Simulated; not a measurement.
# SiH₃ (doublet): correlated methods under varied settings at scale of all distances = 0.887

Aim: run SiH₃ (doublet) at one geometry under a spread of methods and options, and see what each costs and gives.

Program: an electronic-structure code, Gaussian basis. Level of theory: the settings change from run to run. These are calculated values, not measurements.

7 further runs of the same task are left out: 1 for a mislabelled method, 4 that didn't finish, 2 set aside as unsound or not needed.

## Step 1: What is computed

The geometry derives from a PBE0/def2-TZVP stationary point (not a proven minimum). All distances are scaled together.

4 atoms, charge 0, spin multiplicity 2.

Atoms are counted from 1 here; the program's logs count them from 0.

Bond lengths: Si1–H2 1.318 Å, Si1–H3 1.318 Å, Si1–H4 1.318 Å. Angles: H2–Si1–H3 111.3°, H2–Si1–H4 111.3°, H3–Si1–H4 111.3°.

## Step 2: BCCD(T) on UHF/def2-mTZVP

in.yaml reads:

```yaml
crystal:
  periodic: [false, false, false]
  atoms:
    - {symbol: Si, position_ang: [0.000080, -0.000055, -0.038795]}
    - {symbol: H, position_ang: [1.255414, 0.012944, 0.362887]}
    - {symbol: H, position_ang: [-0.639578, 1.082156, 0.357486]}
    - {symbol: H, position_ang: [-0.618051, -1.093566, 0.360618]}
basis:
  gaussian: {orbitals: def2-mTZVP, fitting: {mean_field: def2-universal-jkfit}}
magnetization: {spin_polarized: true, initial_magnetization: 1}
correlation: {method: bccd_t, electrons: outside_noble_gas}
output: {forces: true}
```

Command:

```bash
$ dft run in.yaml --threads 1 --pin off --events-out ev --progress --plain --max-ram 2393MiB
```

The program printed, shortened:

```text
Functional definition: HF
  name "HF"
  cite "Fock, Z. Phys. 61, 126 (1930) doi:10.1007/BF01340294"
  parent pbe
[...]
182 factors; integrals over basis functions are off by at most 4.3e-1 eV
[...]
mean field -7907.33494529 eV, -290.5891994554 hartree, gradient 9.2e-7 eV, S^2 0.754250; 0 other end points of the search recorded, 0 dependent functions left out
5 core orbitals not correlated: weight in the atoms' cores, before any rotation towards them, 1.000 or more for the frozen orbitals, at most 0.000 for the correlated occupied ones
reference -7907.33494529 eV, -290.5891994554 hartree; 4, 3 occupied and 22, 23 virtual orbitals, 182 factors
second order -1.85578028 eV of doubles, -0.00000000 eV of singles
cycle   1  -2.23696585 eV  change   -3.8e-1 eV  update   4.6e-2
[...]
cycle   9  -2.39057303 eV  change    3.0e-6 eV  update   2.6e-6
perturbative correction -0.04605541 eV, -0.0016925052 hartree
[...]
Total energy: -7909.77157373 eV, -290.6787438989 hartree
Atom 0 at     0.000080    -0.000055    -0.038795 Å, force     0.007538    -0.005234    -3.687513 eV/Å
Atom 1 at     1.255414     0.012944     0.362887 Å, force     4.294307     0.044271     1.237921 eV/Å
Atom 2 at    -0.639578     1.082156     0.357486 Å, force    -2.187741     3.701629     1.219439 eV/Å
Atom 3 at    -0.618051    -1.093566     0.360618 Å, force    -2.114104    -3.740667     1.230153 eV/Å
Dipole moment:     0.000028    -0.000019    -0.013468 e Å
```

Run time: 0.75 s. Hardware: 1 thread of Arm Neoverse V2, shared host.

From the report: ⟨S²⟩ of the determinant 0.754 (pure doublet: 0.75); correlation -2.4366 eV; largest double amplitude 0.02.

## Step 3: CISD/6-31G

in.yaml reads:

```yaml
crystal:
  periodic: [false, false, false]
  atoms:
    - {symbol: Si, position_ang: [0.000080, -0.000055, -0.038795]}
    - {symbol: H, position_ang: [1.255414, 0.012944, 0.362887]}
    - {symbol: H, position_ang: [-0.639578, 1.082156, 0.357486]}
    - {symbol: H, position_ang: [-0.618051, -1.093566, 0.360618]}
basis:
  gaussian: {orbitals: 6-31G}
magnetization: {spin_polarized: false, initial_magnetization: 1}
correlation: {active_space: {ras: {orbitals: [8, 1, 10], electrons: 17, max_holes: 2, max_particles: 2}, fixed_orbitals: true}}
```

Launched as before.

The program printed:

```text
Functional definition: HF
  name "HF"
  cite "Fock, Z. Phys. 61, 126 (1930) doi:10.1007/BF01340294"
  parent pbe
  exchange = exact_x
  correlation = 0
236 factors; integrals over basis functions are off by at most 1.4e-4 eV
mean field evaluation 1: about -7905.2498 eV, gradient 7.4e0 eV
mean field evaluation 2: about -7905.2528 eV, gradient 7.4e0 eV
mean field evaluation 4: about -7905.5979 eV, gradient 1.9e-1 eV
mean field evaluation 8: about -7905.5983 eV, gradient 3.8e-5 eV
mean field -7905.59831706 eV, -290.5253795450 hartree, gradient 1.9e-6 eV, S^2 0.750000; 0 other end points of the search recorded, 0 dependent functions left out
reference -7905.59831706 eV, -290.5253795450 hartree; 9, 8 occupied and 10, 11 virtual orbitals, 236 factors
state -7907.35560154 eV, -290.5899585585 hartree
Total energy: -7907.35560154 eV, -290.5899585585 hartree
```

Run time: 0.57 s. Hardware: 1 thread of Arm Neoverse V2, shared host.

From the report: 8,772 determinants.

## Step 4: CASSCF(3,2)/def2-mTZVP

in.yaml, as its differences from that of step 3:

```diff
@@ -8,4 +8,4 @@
 basis:
-  gaussian: {orbitals: 6-31G}
+  gaussian: {orbitals: def2-mTZVP}
 magnetization: {spin_polarized: false, initial_magnetization: 1}
-correlation: {active_space: {ras: {orbitals: [8, 1, 10], electrons: 17, max_holes: 2, max_particles: 2}, fixed_orbitals: true}}
+correlation: {active_space: {window: {electrons: 3, orbitals: 2}}}
```

Launched as before.

The program printed:

```text
Functional definition: HF
  name "HF"
  cite "Fock, Z. Phys. 61, 126 (1930) doi:10.1007/BF01340294"
  parent pbe
  exchange = exact_x
  correlation = 0
292 factors; integrals over basis functions are off by at most 6.4e-4 eV
mean field evaluation 1: about -7906.6969 eV, gradient 9.4e0 eV
mean field evaluation 2: about -7906.6968 eV, gradient 9.4e0 eV
mean field evaluation 4: about -7907.2967 eV, gradient 4.0e-1 eV
mean field evaluation 8: about -7907.2986 eV, gradient 4.1e-7 eV
mean field -7907.29858126 eV, -290.5878631017 hartree, gradient 2.8e-6 eV, S^2 0.750000; 0 other end points of the search recorded, 0 dependent functions left out
reference -7907.29858126 eV, -290.5878631017 hartree; 9, 8 occupied and 22, 23 virtual orbitals, 292 factors
state -7907.29858126 eV, -290.5878631017 hartree
Total energy: -7907.29858126 eV, -290.5878631017 hartree
```

It took 0.3 s on 1 thread of Arm Neoverse V2, shared host.

From the report: 2 determinants; active occupations 2.00, 1.00. With so small a space the active step adds no correlation: the energy is the mean field's.

## Step 5: MRCISD+Q(5,7)/6-31G

in.yaml, as its differences from that of step 4:

```diff
@@ -8,4 +8,5 @@
 basis:
-  gaussian: {orbitals: def2-mTZVP}
+  gaussian: {orbitals: 6-31G}
 magnetization: {spin_polarized: false, initial_magnetization: 1}
-correlation: {active_space: {window: {electrons: 3, orbitals: 2}}}
+correlation: {method: fic_mrcisd_q, electrons: valence, active_space: {window: {electrons: 5, orbitals: 7}}}
+scf: {lower_state_search: off}
```

The command is unchanged.

The program printed, shortened:

```text
Functional definition: HF
  name "HF"
  cite "Fock, Z. Phys. 61, 126 (1930) doi:10.1007/BF01340294"
  parent pbe
[...]
236 factors; integrals over basis functions are off by at most 1.4e-4 eV
[...]
mean field -7905.59831706 eV, -290.5253795450 hartree, gradient 1.9e-6 eV, S^2 0.750000; 0 other end points of the search recorded, 0 dependent functions left out
reference -7905.59831706 eV, -290.5253795450 hartree; 9, 8 occupied and 10, 11 virtual orbitals, 236 factors
state -7906.52121947 eV, -290.5592955829 hartree
contracted CI cycle   1: correlation 0.00000000 eV, 0.0000000000 hartree, residual 5.97e0 eV
contracted CI cycle   2: correlation -0.76009984 eV, -0.0279331539 hartree, residual 1.11e0 eV
contracted CI cycle   3: correlation -0.79128746 eV, -0.0290792778 hartree, residual 3.43e-1 eV
contracted CI cycle   4: correlation -0.79373814 eV, -0.0291693388 hartree, residual 1.09e-1 eV
contracted CI cycle   5: correlation -0.79395549 eV, -0.0291773261 hartree, residual 3.14e-2 eV
contracted CI cycle   6: correlation -0.79397610 eV, -0.0291780834 hartree, residual 1.01e-2 eV
contracted CI cycle   7: correlation -0.79397841 eV, -0.0291781686 hartree, residual 3.29e-3 eV
contracted CI cycle   8: correlation -0.79397868 eV, -0.0291781783 hartree, residual 1.06e-3 eV
state -7906.52121947 eV, -290.5592955829 hartree; corrected -7907.33186600 eV, -290.5890862935 hartree
Total energy: -7907.33186600 eV, -290.5890862935 hartree
Checks for a lower state left out: stability, starts, cluster_reference, orbital_swaps, neighbouring_geometries, increment
```

Run time: 2 s. Hardware: 1 thread of Arm Neoverse V2, shared host.

From the report: 372 determinants; active occupations 1.98, 1.98, 1.00, 0.02, 0.02, 0.00, 0.00.

## Step 6: NEVPT2(7,7)/STO-3G

in.yaml, as its differences from that of step 5:

```diff
@@ -8,5 +8,5 @@
 basis:
-  gaussian: {orbitals: 6-31G}
+  gaussian: {orbitals: STO-3G}
 magnetization: {spin_polarized: false, initial_magnetization: 1}
-correlation: {method: fic_mrcisd_q, electrons: valence, active_space: {window: {electrons: 5, orbitals: 7}}}
+correlation: {method: sc_nevpt2, electrons: all, active_space: {window: {electrons: 7, orbitals: 7}, states: [{multiplicity: 2, weights: [1, 1]}]}}
 scf: {lower_state_search: off}
```

Launched as before.

The program printed, shortened:

```text
Functional definition: HF
  name "HF"
  cite "Fock, Z. Phys. 61, 126 (1930) doi:10.1007/BF01340294"
  parent pbe
[...]
183 factors; integrals over basis functions are off by at most 2.5e-8 eV
[...]
mean field -7816.60618729 eV, -287.2549790969 hartree, gradient 1.9e-6 eV, S^2 0.750000; 0 other end points of the search recorded, 0 dependent functions left out
reference -7816.60618729 eV, -287.2549790969 hartree; 9, 8 occupied and 3, 4 virtual orbitals, 183 factors
state -7817.78989216 eV, -287.2984794487 hartree
state -7809.05048704 eV, -286.9773122343 hartree
state -7817.78989216 eV, -287.2984794487 hartree; corrected -7817.85968090 eV, -287.3010441375 hartree
state -7809.05048704 eV, -286.9773122343 hartree; corrected -7809.11579714 eV, -286.9797123363 hartree
Total energy: -7813.48773902 eV, -287.1403782369 hartree
Checks for a lower state left out: stability, starts, cluster_reference, orbital_swaps, neighbouring_geometries, increment
```

It took 1.8 s on 1 thread of Arm Neoverse V2, shared host.

From the report: 625 determinants; active occupations (of the averaged states) 1.98, 1.97, 1.49, 1.48, 0.03, 0.03, 0.02.

## Step 7: CASCI(9,5)/STO-3G

in.yaml, as its differences from that of step 6:

```diff
@@ -10,3 +10,3 @@
 magnetization: {spin_polarized: false, initial_magnetization: 1}
-correlation: {method: sc_nevpt2, electrons: all, active_space: {window: {electrons: 7, orbitals: 7}, states: [{multiplicity: 2, weights: [1, 1]}]}}
-scf: {lower_state_search: off}
+correlation: {active_space: {window: {electrons: 9, orbitals: 5}, fixed_orbitals: true}}
+output: {forces: true}
```

Same command.

The program printed, shortened:

```text
Functional definition: HF
  name "HF"
  cite "Fock, Z. Phys. 61, 126 (1930) doi:10.1007/BF01340294"
  parent pbe
[...]
128 factors; integrals over basis functions are off by at most 2.7e-5 eV
[...]
mean field -7816.60608440 eV, -287.2549753159 hartree, gradient 1.2e-6 eV, S^2 0.750000; 0 other end points of the search recorded, 0 dependent functions left out
reference -7816.60608440 eV, -287.2549753159 hartree; 9, 8 occupied and 3, 4 virtual orbitals, 128 factors
state -7816.60608440 eV, -287.2549753159 hartree
[...]
Total energy: -7816.60608440 eV, -287.2549753159 hartree
Atom 0 at     0.000080    -0.000055    -0.038795 Å, force     0.008602    -0.005974    -4.208830 eV/Å
Atom 1 at     1.255414     0.012944     0.362887 Å, force     3.597719     0.037627     1.410277 eV/Å
Atom 2 at    -0.639578     1.082156     0.357486 Å, force    -1.834013     3.102364     1.394787 eV/Å
Atom 3 at    -0.618051    -1.093566     0.360618 Å, force    -1.772308    -3.134017     1.403765 eV/Å
Dipole moment:     0.000253    -0.000175    -0.123579 e Å
```

Wall time 0.57 s (1 thread of Arm Neoverse V2, shared host).

From the report: 4 determinants; active occupations 2.00, 2.00, 2.00, 2.00, 1.00. With so small a space the active step adds no correlation: the energy is the mean field's.

## Step 8: MRCISD+Q(3,4)/6-31G

in.yaml, as its differences from that of step 7:

```diff
@@ -8,5 +8,5 @@
 basis:
-  gaussian: {orbitals: STO-3G}
+  gaussian: {orbitals: 6-31G}
 magnetization: {spin_polarized: false, initial_magnetization: 1}
-correlation: {active_space: {window: {electrons: 9, orbitals: 5}, fixed_orbitals: true}}
-output: {forces: true}
+correlation: {method: fic_mrcisd_q, electrons: all, active_space: {window: {electrons: 3, orbitals: 4}}}
+scf: {lower_state_search: off}
```

The command is unchanged.

The program printed, shortened:

```text
Functional definition: HF
  name "HF"
  cite "Fock, Z. Phys. 61, 126 (1930) doi:10.1007/BF01340294"
  parent pbe
[...]
236 factors; integrals over basis functions are off by at most 1.4e-4 eV
[...]
mean field -7905.59831706 eV, -290.5253795450 hartree, gradient 1.9e-6 eV, S^2 0.750000; 0 other end points of the search recorded, 0 dependent functions left out
reference -7905.59831706 eV, -290.5253795450 hartree; 9, 8 occupied and 10, 11 virtual orbitals, 236 factors
state -7906.03513024 eV, -290.5414321334 hartree
contracted CI cycle   1: correlation 0.00000000 eV, 0.0000000000 hartree, residual 9.14e0 eV
contracted CI cycle   2: correlation -1.29467818 eV, -0.0475785456 hartree, residual 2.04e0 eV
contracted CI cycle   3: correlation -1.34241645 eV, -0.0493328946 hartree, residual 5.13e-1 eV
contracted CI cycle   4: correlation -1.34568932 eV, -0.0494531702 hartree, residual 1.10e-1 eV
contracted CI cycle   5: correlation -1.34587709 eV, -0.0494600708 hartree, residual 3.28e-2 eV
contracted CI cycle   6: correlation -1.34589385 eV, -0.0494606869 hartree, residual 1.03e-2 eV
contracted CI cycle   7: correlation -1.34589570 eV, -0.0494607547 hartree, residual 3.14e-3 eV
contracted CI cycle   8: correlation -1.34589585 eV, -0.0494607602 hartree, residual 9.11e-4 eV
state -7906.03513024 eV, -290.5414321334 hartree; corrected -7907.42396705 eV, -290.5924709446 hartree
Total energy: -7907.42396705 eV, -290.5924709446 hartree
Checks for a lower state left out: stability, starts, cluster_reference, orbital_swaps, neighbouring_geometries, increment
```

Wall time 0.36 s (1 thread of Arm Neoverse V2, shared host).

From the report: 24 determinants; active occupations 1.98, 1.00, 0.02, 0.00.

## Step 9: CASCI(5,4)/STO-3G

in.yaml, as its differences from that of step 8:

```diff
@@ -8,5 +8,5 @@
 basis:
-  gaussian: {orbitals: 6-31G}
+  gaussian: {orbitals: STO-3G}
 magnetization: {spin_polarized: false, initial_magnetization: 1}
-correlation: {method: fic_mrcisd_q, electrons: all, active_space: {window: {electrons: 3, orbitals: 4}}}
-scf: {lower_state_search: off}
+correlation: {active_space: {window: {electrons: 5, orbitals: 4}, fixed_orbitals: true}}
+accuracy: high
```

The command is unchanged.

The program printed:

```text
Functional definition: HF
  name "HF"
  cite "Fock, Z. Phys. 61, 126 (1930) doi:10.1007/BF01340294"
  parent pbe
  exchange = exact_x
  correlation = 0
183 factors; integrals over basis functions are off by at most 6.4e-9 eV
mean field evaluation 1: about -7816.4308 eV, gradient 4.5e0 eV
mean field evaluation 2: about -7816.4332 eV, gradient 4.5e0 eV
mean field evaluation 4: about -7816.6062 eV, gradient 7.4e-2 eV
mean field evaluation 8: about -7816.6062 eV, gradient 1.7e-6 eV
mean field -7816.60618729 eV, -287.2549790970 hartree, gradient 6.2e-9 eV, S^2 0.750000; 0 other end points of the search recorded, 0 dependent functions left out
reference -7816.60618729 eV, -287.2549790970 hartree; 9, 8 occupied and 3, 4 virtual orbitals, 183 factors
state -7816.76434544 eV, -287.2607913016 hartree
WARN: the results are in doubt because the space or a class takes a part of the degenerate orbitals at 18.0972 eV
Total energy: -7816.76434544 eV, -287.2607913016 hartree
In doubt: the space or a class takes a part of the degenerate orbitals at 18.0972 eV
```

Wall time 0.06 s (1 thread of Arm Neoverse V2, shared host).

From the report: 12 determinants; active occupations 2.00, 1.99, 1.00, 0.01. Mind the lines of doubt at the end of the log.

## Step 10: BCCD(T)/def2-TZVP

in.yaml, as its differences from that of step 9:

```diff
@@ -8,5 +8,6 @@
 basis:
-  gaussian: {orbitals: STO-3G}
+  gaussian: {orbitals: def2-TZVP}
 magnetization: {spin_polarized: false, initial_magnetization: 1}
-correlation: {active_space: {window: {electrons: 5, orbitals: 4}, fixed_orbitals: true}}
-accuracy: high
+hamiltonian: {xc: {name: r2SCAN}}
+correlation: {method: bccd_t, electrons: valence, diis_vectors: 4}
+scf: {omitted_lower_state_checks: [cluster_reference]}
```

The command is unchanged.

The program printed, shortened:

```text
Functional definition: r2SCAN
  name "r2SCAN"
  cite "Furness, Kaplan, Ning, Perdew & Sun, J. Phys. Chem. Lett. 11, 8208 (2020) doi:10.1021/acs.jpclett.0c02405"
  cite "Furness, Kaplan, Ning, Perdew & Sun, J. Phys. Chem. Lett. 11, 9248 (2020) doi:10.1021/acs.jpclett.0c03077"
  parent r2scan
[...]
364 factors; integrals over basis functions are off by at most 9.9e-4 eV
[...]
mean field -7923.13389922 eV, -291.1698003032 hartree, gradient 3.4e-6 eV, S^2 0.750000; 0 other end points of the search recorded, 0 dependent functions left out
5 core orbitals not correlated: weight in the atoms' cores, before any rotation towards them, 1.000 or more for the frozen orbitals, at most 0.000 for the correlated occupied ones
reference -7907.41777457 eV, -290.5922433753 hartree; 4, 3 occupied and 46, 47 virtual orbitals, 364 factors
second order -3.06076341 eV of doubles, -0.14469008 eV of singles
cycle   1  -3.69702310 eV  change   -4.9e-1 eV  update   4.4e-2
[...]
cycle   9  -3.85129279 eV  change    4.1e-6 eV  update   3.4e-6
perturbative correction -0.08146994 eV, -0.0029939649 hartree
Total energy: -7911.35053730 eV, -290.7367697399 hartree
Checks for a lower state left out: cluster_reference
```

Run time: 3.2 s. Hardware: 1 thread of Arm Neoverse V2, shared host.

From the report: correlation -3.9328 eV; largest double amplitude 0.02.

## Step 11: All runs side by side

 † marks a result that the program doubts.

```tsv
level	correlated	functions	energy (eV)	time
BCCD(T) on UHF/def2-mTZVP	outside noble gas	31	-7909.7716	0.75 s
CISD/6-31G	all	19	-7907.3556	0.57 s
CASSCF(3,2)/def2-mTZVP		31	-7907.2986	0.3 s
MRCISD+Q(5,7)/6-31G	valence	19	-7907.3319	2 s
NEVPT2(7,7)/STO-3G (mean of several states)	all	12	-7813.4877	1.8 s
CASCI(9,5)/STO-3G		12	-7816.6061	0.57 s
MRCISD+Q(3,4)/6-31G	all	19	-7907.4240	0.36 s
CASCI(5,4)/STO-3G †		12	-7816.7643	0.06 s
BCCD(T)/def2-TZVP (on r2SCAN orbitals)	valence	55	-7911.3505	3.2 s
```

## Step 12: Results

| quantity | value |
| --- | --- |
| runs | 9 |
| quickest | CASCI(5,4)/STO-3G †, 0.06 s |
| slowest | BCCD(T)/def2-TZVP (on r2SCAN orbitals), 3.2 s |

Total energies in different bases, with other cores or another treatment of relativity can't be set against each other. BCCD(T)/def2-TZVP (on r2SCAN orbitals) took 53 times as long as CASCI(5,4)/STO-3G †; the jobs differ in more than the method.
